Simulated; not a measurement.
# CH₄ (singlet): the correlation ladder at distance C1–H3 = 2.356 Å, 6-31G

Aim: climb from Hartree-Fock through coupled cluster and multireference methods for CH₄ (singlet) at one geometry and basis, and see what each rung misses.

Method: 6-31G, core rule «outside noble gas», up to 1 orbitals frozen; program: unnamed code, Gaussian basis.

Plan: UHF; CCSD(T) on RHF; CCSD(T) on UHF; BCCD(T) on RHF; CISD; CCSDT(Q) on RHF; CCSDT(Q) on UHF; CISDTQ; CCSDTQ on RHF; CCSDTQ on UHF; CASSCF and MRCISD+Q, 2 electrons in 2 orbitals; CASSCF and NEVPT2, 2 electrons in 2 orbitals; CASSCF and MRCISD+Q, 8 electrons in 8 orbitals; CASSCF and MRCISD+Q(relaxed), 8 electrons in 8 orbitals; CASSCF and NEVPT2, 8 electrons in 8 orbitals; Full CI.

18 further runs of the same task are left out: 13 that didn't finish, 5 set aside as unsound or not needed.

## Step 1: The system

The geometry derives from a PBE0/def2-TZVP stationary point (not a proven minimum). One bond is set to the value named and the two fragments are kept rigid.

5 atoms, charge 0, spin multiplicity 1.

Atoms are counted from 1 here; the program's logs count them from 0.

Bond lengths: C1–H2 1.090 Å, C1–H4 1.090 Å, C1–H5 1.090 Å. Angles: H2–C1–H4 109.5°, H2–C1–H5 109.5°, H4–C1–H5 109.5°.

In the tables R marks a restricted determinant and U an unrestricted one; 'valence' is the active space of 8 electrons in 8 orbitals; 'pair' is the active space of 2 electrons in 2 orbitals; energies count from the table's Hartree-Fock row.

## Step 2: UHF

The input, in.yaml:

```yaml
crystal:
  periodic: [false, false, false]
  atoms:
    - {symbol: C, position_ang: [0.046119, 0.045765, -0.045927]}
    - {symbol: H, position_ang: [0.674156, 0.675776, 0.583294]}
    - {symbol: H, position_ang: [-1.319502, -1.309372, 1.314006]}
    - {symbol: H, position_ang: [-0.580475, 0.673930, -0.678425]}
    - {symbol: H, position_ang: [0.676258, -0.585679, -0.671602]}
basis:
  gaussian: {orbitals: 6-31G}
magnetization: {spin_polarized: true, initial_magnetization: 0}
hamiltonian: {xc: hf}
output: {orbitals: {seedname: orbitals}}
```

On the command line:

```bash
$ dft run in.yaml --threads 1 --pin off --events-out ev --progress --plain --max-ram 2393MiB
```

What it wrote:

```text
Functional definition: HF
  name "HF"
  cite "Fock, Z. Phys. 61, 126 (1930) doi:10.1007/BF01340294"
  parent pbe
  exchange = exact_x
  correlation = 0
255 factors; integrals over basis functions are off by at most 2.5e-4 eV
mean field evaluation 1: about -1086.4012 eV, gradient 1.2e1 eV
mean field evaluation 2: about -1086.3985 eV, gradient 1.2e1 eV
mean field evaluation 4: about -1087.6509 eV, gradient 1.3e0 eV
mean field evaluation 8: about -1087.6744 eV, gradient 1.6e-5 eV
mean field evaluation 16: about -1089.5125 eV, gradient 1.0e-5 eV
mean field -1089.51249229 eV, -40.0388455936 hartree, gradient 1.2e-5 eV, S^2 0.883490; 2 other end points of the search recorded, 0 dependent functions left out
reference -1089.51249229 eV, -40.0388455936 hartree; 5, 5 occupied and 12, 12 virtual orbitals, 255 factors
Total energy: -1089.51249229 eV, -40.0388455936 hartree
```

It took 0.12 s on 1 thread of Arm Neoverse V1, shared host.

From the report: ⟨S²⟩ of the determinant 0.883 (pure singlet: 0.00). The determinant is far from a pure spin state, so its energy mixes those of several spin states (harmless only where they are near-degenerate, as at dissociation).

The unrestricted solution breaks the spin symmetry, so the restricted determinant is unstable here.

## Step 3: CCSD(T) on RHF

in.yaml, as its differences from that of step 2:

```diff
@@ -10,4 +10,4 @@
   gaussian: {orbitals: 6-31G}
-magnetization: {spin_polarized: true, initial_magnetization: 0}
-hamiltonian: {xc: hf}
-output: {orbitals: {seedname: orbitals}}
+magnetization: {spin_polarized: false}
+correlation: {method: ccsd_t, electrons: outside_noble_gas}
+output: {forces: true}
```

Same command.

What it wrote, cut to the lines that bear on the results:

```text
Functional definition: HF
  name "HF"
  cite "Fock, Z. Phys. 61, 126 (1930) doi:10.1007/BF01340294"
  parent pbe
[...]
255 factors; integrals over basis functions are off by at most 2.5e-4 eV
[...]
mean field -1087.67443458 eV, -39.9712982184 hartree, gradient 1.2e-6 eV, S^2 0.000000; 1 other end points of the search recorded, 0 dependent functions left out; unrestricted orbitals would lower it
[...]
unrestricted determinant -1089.51249229 eV, -40.0388455936 hartree, S^2 0.8835
1 core orbitals not correlated: weight in the atoms' cores, before any rotation towards them, 1.000 or more for the frozen orbitals, at most 0.000 for the correlated occupied ones
reference -1087.67443458 eV, -39.9712982184 hartree; 4, 4 occupied and 12, 12 virtual orbitals, 255 factors
second order -3.45400169 eV of doubles, -0.00000000 eV of singles
cycle   1  -3.85334314 eV  change   -7.1e-1 eV  update   1.2e-1
[...]
cycle  10  -4.75156620 eV  change   -9.1e-6 eV  update   3.4e-6
perturbative correction -0.20180826 eV, -0.0074163166 hartree
WARN: these amplitudes may be one of several solutions (largest doubles amplitude 0.44, level shift 2.15 eV)
[...]
Total energy: -1092.62780903 eV, -40.1533313723 hartree
Atom 0 at     0.046119     0.045765    -0.045927 Å, force     0.331723     0.329143    -0.330341 eV/Å
Atom 1 at     0.674156     0.675776     0.583294 Å, force    -0.145661    -0.140403     0.908994 eV/Å
Atom 2 at    -1.319502    -1.309372     1.314006 Å, force     0.867927     0.861264    -0.864312 eV/Å
Atom 3 at    -0.580475     0.673930    -0.678425 Å, force    -0.909594    -0.141527     0.140745 eV/Å
Atom 4 at     0.676258    -0.585679    -0.671602 Å, force    -0.144395    -0.908477     0.144914 eV/Å
Dipole moment:     0.128283     0.127298    -0.127748 e Å
```

Run time: 0.27 s. Hardware: 1 thread of Arm Neoverse V1, shared host.

From the report: correlation -4.9534 eV; T1 0.034; largest double amplitude 0.44. The report flags that the cluster equations may have other roots.

## Step 4: CCSD(T) on UHF

in.yaml, as its differences from that of step 3:

```diff
@@ -10,3 +10,3 @@
   gaussian: {orbitals: 6-31G}
-magnetization: {spin_polarized: false}
+magnetization: {spin_polarized: true, initial_magnetization: 0}
 correlation: {method: ccsd_t, electrons: outside_noble_gas}
```

Launched as before.

What it wrote, cut to the lines that bear on the results:

```text
Functional definition: HF
  name "HF"
  cite "Fock, Z. Phys. 61, 126 (1930) doi:10.1007/BF01340294"
  parent pbe
[...]
255 factors; integrals over basis functions are off by at most 2.5e-4 eV
[...]
mean field -1089.51249229 eV, -40.0388455936 hartree, gradient 5.5e-6 eV, S^2 0.883490; 5 other end points of the search recorded, 0 dependent functions left out
determinant -1089.51249229 eV, -40.0388455936 hartree, with singles and doubles -1092.25829825 eV, -40.1397521013 hartree
determinant -1087.67443458 eV, -39.9712982184 hartree, with singles and doubles -1092.42884613 eV, -40.1460196204 hartree
1 core orbitals not correlated: weight in the atoms' cores, before any rotation towards them, 1.000 or more for the frozen orbitals, at most 0.000 for the correlated occupied ones
reference -1089.51249229 eV, -40.0388455936 hartree; 4, 4 occupied and 12, 12 virtual orbitals, 255 factors
second order -2.13064658 eV of doubles, -0.00000000 eV of singles
cycle   1  -2.74898403 eV  change   -3.2e-3 eV  update   1.1e-2
[...]
cycle  12  -2.90404804 eV  change    6.3e-7 eV  update   1.0e-6
perturbative correction -0.11609328 eV, -0.0042663494 hartree
[...]
Total energy: -1092.53263361 eV, -40.1498337401 hartree
Atom 0 at     0.046119     0.045765    -0.045927 Å, force     0.180788     0.179367    -0.180035 eV/Å
Atom 1 at     0.674156     0.675776     0.583294 Å, force    -0.162773    -0.157697     0.868159 eV/Å
Atom 2 at    -1.319502    -1.309372     1.314006 Å, force     1.012420     1.004647    -1.008203 eV/Å
Atom 3 at    -0.580475     0.673930    -0.678425 Å, force    -0.868831    -0.158736     0.158112 eV/Å
Atom 4 at     0.676258    -0.585679    -0.671602 Å, force    -0.161604    -0.867581     0.161966 eV/Å
Dipole moment:     0.119100     0.118186    -0.118604 e Å
```

Wall time 0.6 s (1 thread of Arm Neoverse V1, shared host).

From the report: ⟨S²⟩ of the determinant 0.883 (pure singlet: 0.00); correlation -3.0201 eV; T1 0.072; largest double amplitude 0.44. The determinant is far from a pure spin state, so its energy mixes those of several spin states (harmless only where they are near-degenerate, as at dissociation).

## Step 5: BCCD(T) on RHF

in.yaml, as its differences from that of step 4:

```diff
@@ -10,4 +10,3 @@
   gaussian: {orbitals: 6-31G}
-magnetization: {spin_polarized: true, initial_magnetization: 0}
-correlation: {method: ccsd_t, electrons: outside_noble_gas}
-output: {forces: true}
+magnetization: {spin_polarized: false}
+correlation: {method: bccd_t, electrons: outside_noble_gas}
```

Launched as before.

What it wrote, cut to the lines that bear on the results:

```text
Functional definition: HF
  name "HF"
  cite "Fock, Z. Phys. 61, 126 (1930) doi:10.1007/BF01340294"
  parent pbe
[...]
255 factors; integrals over basis functions are off by at most 2.5e-4 eV
[...]
mean field -1087.67443458 eV, -39.9712982184 hartree, gradient 1.2e-6 eV, S^2 0.000000; 1 other end points of the search recorded, 0 dependent functions left out; unrestricted orbitals would lower it
[...]
unrestricted determinant -1089.51249229 eV, -40.0388455936 hartree, S^2 0.8835
1 core orbitals not correlated: weight in the atoms' cores, before any rotation towards them, 1.000 or more for the frozen orbitals, at most 0.000 for the correlated occupied ones
reference -1087.67443458 eV, -39.9712982184 hartree; 4, 4 occupied and 12, 12 virtual orbitals, 255 factors
second order -3.45400169 eV of doubles, -0.00000000 eV of singles
cycle   1  -3.88086354 eV  change   -7.4e-1 eV  update   1.2e-1
[...]
cycle  11  -4.74775232 eV  change   -3.3e-6 eV  update   1.9e-6
perturbative correction -0.18930942 eV, -0.0069569927 hartree
WARN: these amplitudes may be one of several solutions (largest doubles amplitude 0.44, level shift 2.15 eV)
Total energy: -1092.61149631 eV, -40.1527318909 hartree
```

Wall time 0.27 s (1 thread of Arm Neoverse V1, shared host).

From the report: correlation -4.9371 eV; largest double amplitude 0.44. The report flags that the cluster equations may have other roots.

## Step 6: CISD

in.yaml, as its differences from that of step 5:

```diff
@@ -10,3 +10,2 @@
   gaussian: {orbitals: 6-31G}
-magnetization: {spin_polarized: false}
-correlation: {method: bccd_t, electrons: outside_noble_gas}
+correlation: {active_space: {ras: {orbitals: [4, 0, 12], electrons: 8, max_holes: 2, max_particles: 2}, fixed_orbitals: true}}
```

The command is unchanged.

What it wrote:

```text
Functional definition: HF
  name "HF"
  cite "Fock, Z. Phys. 61, 126 (1930) doi:10.1007/BF01340294"
  parent pbe
  exchange = exact_x
  correlation = 0
255 factors; integrals over basis functions are off by at most 2.5e-4 eV
mean field evaluation 1: about -1086.4012 eV, gradient 1.7e1 eV
mean field evaluation 2: about -1086.3985 eV, gradient 1.7e1 eV
mean field evaluation 4: about -1087.6509 eV, gradient 1.9e0 eV
mean field evaluation 8: about -1087.6744 eV, gradient 9.5e-6 eV
mean field -1087.67443458 eV, -39.9712982184 hartree, gradient 1.2e-6 eV, S^2 0.000000; 0 other end points of the search recorded, 0 dependent functions left out
reference -1087.67443458 eV, -39.9712982184 hartree; 5, 5 occupied and 12, 12 virtual orbitals, 255 factors
state -1091.98964682 eV, -40.1298793434 hartree
Total energy: -1091.98964682 eV, -40.1298793434 hartree
```

Wall time 0.36 s (1 thread of Arm Neoverse V1, shared host).

From the report: 1,681 determinants.

## Step 7: CCSDT(Q) on RHF

in.yaml, as its differences from that of step 6:

```diff
@@ -10,2 +10,3 @@
   gaussian: {orbitals: 6-31G}
-correlation: {active_space: {ras: {orbitals: [4, 0, 12], electrons: 8, max_holes: 2, max_particles: 2}, fixed_orbitals: true}}
+magnetization: {spin_polarized: false}
+correlation: {method: ccsdt_q, electrons: outside_noble_gas}
```

Same command.

What it wrote, cut to the lines that bear on the results:

```text
Functional definition: HF
  name "HF"
  cite "Fock, Z. Phys. 61, 126 (1930) doi:10.1007/BF01340294"
  parent pbe
[...]
400 factors; integrals over basis functions are off by at most 3.5e-8 eV
[...]
mean field -1087.67443701 eV, -39.9712983079 hartree, gradient 1.2e-6 eV, S^2 0.000000; 1 other end points of the search recorded, 0 dependent functions left out; unrestricted orbitals would lower it
[...]
unrestricted determinant -1089.51251673 eV, -40.0388464916 hartree, S^2 0.8835
1 core orbitals not correlated: weight in the atoms' cores, before any rotation towards them, 1.000 or more for the frozen orbitals, at most 0.000 for the correlated occupied ones
reference -1087.67443701 eV, -39.9712983079 hartree; 4, 4 occupied and 12, 12 virtual orbitals, 400 factors
second order -3.45406679 eV of doubles, -0.00000000 eV of singles
cycle   1  -3.85336570 eV  change   -7.1e-1 eV  update   1.2e-1
[...]
cycle  14  -4.93689167 eV  change    5.5e-7 eV  update   1.2e-7
perturbative correction -0.00311671 eV, -0.0001145370 hartree
WARN: these amplitudes may be one of several solutions (largest doubles amplitude 0.47, level shift 2.15 eV)
Total energy: -1092.61444539 eV, -40.1528402674 hartree
```

Run time: 0.57 s. Hardware: 1 thread of Arm Neoverse V1, shared host.

From the report: correlation -4.9400 eV; T1 0.031; largest double amplitude 0.47. The report flags that the cluster equations may have other roots.

## Step 8: CCSDT(Q) on UHF

in.yaml, as its differences from that of step 7:

```diff
@@ -10,3 +10,3 @@
   gaussian: {orbitals: 6-31G}
-magnetization: {spin_polarized: false}
+magnetization: {spin_polarized: true, initial_magnetization: 0}
 correlation: {method: ccsdt_q, electrons: outside_noble_gas}
```

Same command.

What it wrote, cut to the lines that bear on the results:

```text
Functional definition: HF
  name "HF"
  cite "Fock, Z. Phys. 61, 126 (1930) doi:10.1007/BF01340294"
  parent pbe
[...]
400 factors; integrals over basis functions are off by at most 3.5e-8 eV
[...]
mean field -1089.51251673 eV, -40.0388464916 hartree, gradient 5.5e-6 eV, S^2 0.883491; 5 other end points of the search recorded, 0 dependent functions left out
determinant -1089.51251673 eV, -40.0388464916 hartree, with singles and doubles -1092.25830743 eV, -40.1397524389 hartree
determinant -1087.67443701 eV, -39.9712983079 hartree, with singles and doubles -1092.42884522 eV, -40.1460195869 hartree
1 core orbitals not correlated: weight in the atoms' cores, before any rotation towards them, 1.000 or more for the frozen orbitals, at most 0.000 for the correlated occupied ones
reference -1089.51251673 eV, -40.0388464916 hartree; 4, 4 occupied and 12, 12 virtual orbitals, 400 factors
second order -2.13068881 eV of doubles, -0.00000000 eV of singles
cycle   1  -2.47506613 eV  change   -3.4e-1 eV  update   4.6e-2
[...]
cycle  21  -3.09444101 eV  change   -1.7e-7 eV  update   8.6e-8
perturbative correction -0.01339764 eV, -0.0004923543 hartree
WARN: these amplitudes may be one of several solutions (largest doubles amplitude 0.64, level shift 0.00 eV)
Total energy: -1092.62035538 eV, -40.1530574555 hartree
```

Run time: 2.8 s. Hardware: 1 thread of Arm Neoverse V1, shared host.

From the report: ⟨S²⟩ of the determinant 0.883 (pure singlet: 0.00); correlation -3.1078 eV; T1 0.103; largest double amplitude 0.64. The determinant is far from a pure spin state, so its energy mixes those of several spin states (harmless only where they are near-degenerate, as at dissociation). The report flags that the cluster equations may have other roots.

## Step 9: CISDTQ

in.yaml, as its differences from that of step 8:

```diff
@@ -10,3 +10,2 @@
   gaussian: {orbitals: 6-31G}
-magnetization: {spin_polarized: true, initial_magnetization: 0}
-correlation: {method: ccsdt_q, electrons: outside_noble_gas}
+correlation: {active_space: {ras: {orbitals: [4, 0, 12], electrons: 8, max_holes: 4, max_particles: 4}, fixed_orbitals: true}}
```

Same command.

What it wrote:

```text
Functional definition: HF
  name "HF"
  cite "Fock, Z. Phys. 61, 126 (1930) doi:10.1007/BF01340294"
  parent pbe
  exchange = exact_x
  correlation = 0
255 factors; integrals over basis functions are off by at most 2.5e-4 eV
mean field evaluation 1: about -1086.4012 eV, gradient 1.7e1 eV
mean field evaluation 2: about -1086.3985 eV, gradient 1.7e1 eV
mean field evaluation 4: about -1087.6509 eV, gradient 1.9e0 eV
mean field evaluation 8: about -1087.6744 eV, gradient 9.5e-6 eV
mean field -1087.67443458 eV, -39.9712982184 hartree, gradient 1.2e-6 eV, S^2 0.000000; 0 other end points of the search recorded, 0 dependent functions left out
reference -1087.67443458 eV, -39.9712982184 hartree; 5, 5 occupied and 12, 12 virtual orbitals, 255 factors
state -1092.58714023 eV, -40.1518368213 hartree
Total energy: -1092.58714023 eV, -40.1518368213 hartree
```

Wall time 0.75 s (1 thread of Arm Neoverse V1, shared host).

From the report: 142,687 determinants.

## Step 10: CCSDTQ on RHF

in.yaml, as its differences from that of step 9:

```diff
@@ -10,2 +10,3 @@
   gaussian: {orbitals: 6-31G}
-correlation: {active_space: {ras: {orbitals: [4, 0, 12], electrons: 8, max_holes: 4, max_particles: 4}, fixed_orbitals: true}}
+magnetization: {spin_polarized: false}
+correlation: {method: ccsdtq, electrons: outside_noble_gas}
```

Same command.

What it wrote, cut to the lines that bear on the results:

```text
Functional definition: HF
  name "HF"
  cite "Fock, Z. Phys. 61, 126 (1930) doi:10.1007/BF01340294"
  parent pbe
[...]
400 factors; integrals over basis functions are off by at most 3.5e-8 eV
[...]
mean field -1087.67443701 eV, -39.9712983079 hartree, gradient 1.2e-6 eV, S^2 0.000000; 1 other end points of the search recorded, 0 dependent functions left out; unrestricted orbitals would lower it
[...]
unrestricted determinant -1089.51251673 eV, -40.0388464916 hartree, S^2 0.8835
1 core orbitals not correlated: weight in the atoms' cores, before any rotation towards them, 1.000 or more for the frozen orbitals, at most 0.000 for the correlated occupied ones
reference -1087.67443701 eV, -39.9712983079 hartree; 4, 4 occupied and 12, 12 virtual orbitals, 400 factors
second order -3.45406679 eV of doubles, -0.00000000 eV of singles
cycle   1  -3.85336505 eV  change   -7.1e-1 eV  update   1.2e-1
[...]
cycle  13  -4.93949669 eV  change    8.1e-8 eV  update   4.0e-7
WARN: these amplitudes may be one of several solutions (largest doubles amplitude 0.47, level shift 2.15 eV)
Total energy: -1092.61393370 eV, -40.1528214630 hartree
```

Wall time 2.9 s (1 thread of Arm Neoverse V1, shared host).

From the report: correlation -4.9395 eV; T1 0.031; largest double amplitude 0.47. The report flags that the cluster equations may have other roots.

## Step 11: CCSDTQ on UHF

in.yaml, as its differences from that of step 10:

```diff
@@ -10,3 +10,3 @@
   gaussian: {orbitals: 6-31G}
-magnetization: {spin_polarized: false}
+magnetization: {spin_polarized: true, initial_magnetization: 0}
 correlation: {method: ccsdtq, electrons: outside_noble_gas}
```

Same command.

What it wrote, cut to the lines that bear on the results:

```text
Functional definition: HF
  name "HF"
  cite "Fock, Z. Phys. 61, 126 (1930) doi:10.1007/BF01340294"
  parent pbe
[...]
400 factors; integrals over basis functions are off by at most 3.5e-8 eV
[...]
mean field -1089.51251673 eV, -40.0388464916 hartree, gradient 5.5e-6 eV, S^2 0.883491; 5 other end points of the search recorded, 0 dependent functions left out
determinant -1089.51251673 eV, -40.0388464916 hartree, with singles and doubles -1092.25830743 eV, -40.1397524389 hartree
determinant -1087.67443701 eV, -39.9712983079 hartree, with singles and doubles -1092.42884522 eV, -40.1460195869 hartree
1 core orbitals not correlated: weight in the atoms' cores, before any rotation towards them, 1.000 or more for the frozen orbitals, at most 0.000 for the correlated occupied ones
reference -1089.51251673 eV, -40.0388464916 hartree; 4, 4 occupied and 12, 12 virtual orbitals, 400 factors
second order -2.13068881 eV of doubles, -0.00000000 eV of singles
cycle   1  -2.47506613 eV  change   -3.4e-1 eV  update   4.6e-2
[...]
cycle  24  -3.10130341 eV  change   -3.8e-7 eV  update   6.5e-8
WARN: these amplitudes may be one of several solutions (largest doubles amplitude 0.65, level shift 0.00 eV)
Total energy: -1092.61382013 eV, -40.1528172897 hartree
```

Run time: 25 s. Hardware: 1 thread of Arm Neoverse V1, shared host.

From the report: ⟨S²⟩ of the determinant 0.883 (pure singlet: 0.00); correlation -3.1013 eV; T1 0.104; largest double amplitude 0.65. The determinant is far from a pure spin state, so its energy mixes those of several spin states (harmless only where they are near-degenerate, as at dissociation). The report flags that the cluster equations may have other roots.

## Step 12: CASSCF and MRCISD+Q, 2 electrons in 2 orbitals

in.yaml, as its differences from that of step 11:

```diff
@@ -10,3 +10,2 @@
   gaussian: {orbitals: 6-31G}
-magnetization: {spin_polarized: true, initial_magnetization: 0}
-correlation: {method: ccsdtq, electrons: outside_noble_gas}
+correlation: {method: fic_mrcisd_q, electrons: outside_noble_gas, active_space: {window: {electrons: 2, orbitals: 2}}}
```

The command is unchanged.

What it wrote, cut to the lines that bear on the results:

```text
Functional definition: HF
  name "HF"
  cite "Fock, Z. Phys. 61, 126 (1930) doi:10.1007/BF01340294"
  parent pbe
[...]
255 factors; integrals over basis functions are off by at most 2.5e-4 eV
[...]
mean field -1087.67443458 eV, -39.9712982184 hartree, gradient 1.2e-6 eV, S^2 0.000000; 0 other end points of the search recorded, 0 dependent functions left out; unrestricted orbitals would lower it
reference -1087.67443458 eV, -39.9712982184 hartree; 5, 5 occupied and 12, 12 virtual orbitals, 255 factors
state -1089.91475812 eV, -40.0536285902 hartree
contracted CI cycle   1: correlation 0.00000000 eV, 0.0000000000 hartree, residual 1.28e1 eV
contracted CI cycle   2: correlation -2.48255670 eV, -0.0912322761 hartree, residual 2.07e0 eV
contracted CI cycle   3: correlation -2.56405933 eV, -0.0942274425 hartree, residual 5.27e-1 eV
contracted CI cycle   4: correlation -2.56931939 eV, -0.0944207462 hartree, residual 1.35e-1 eV
contracted CI cycle   5: correlation -2.56966363 eV, -0.0944333965 hartree, residual 3.04e-2 eV
contracted CI cycle   6: correlation -2.56968505 eV, -0.0944341838 hartree, residual 7.42e-3 eV
contracted CI cycle   7: correlation -2.56968620 eV, -0.0944342261 hartree, residual 1.75e-3 eV
contracted CI cycle   8: correlation -2.56968627 eV, -0.0944342286 hartree, residual 4.49e-4 eV
state -1089.91475812 eV, -40.0536285902 hartree; corrected -1092.60409771 eV, -40.1524599970 hartree
Total energy: -1092.60409771 eV, -40.1524599970 hartree
```

Run time: 0.24 s. Hardware: 1 thread of Arm Neoverse V1, shared host.

From the report: 4 determinants; active occupations 1.60, 0.40.

(Part 1 of 2 ends here.)
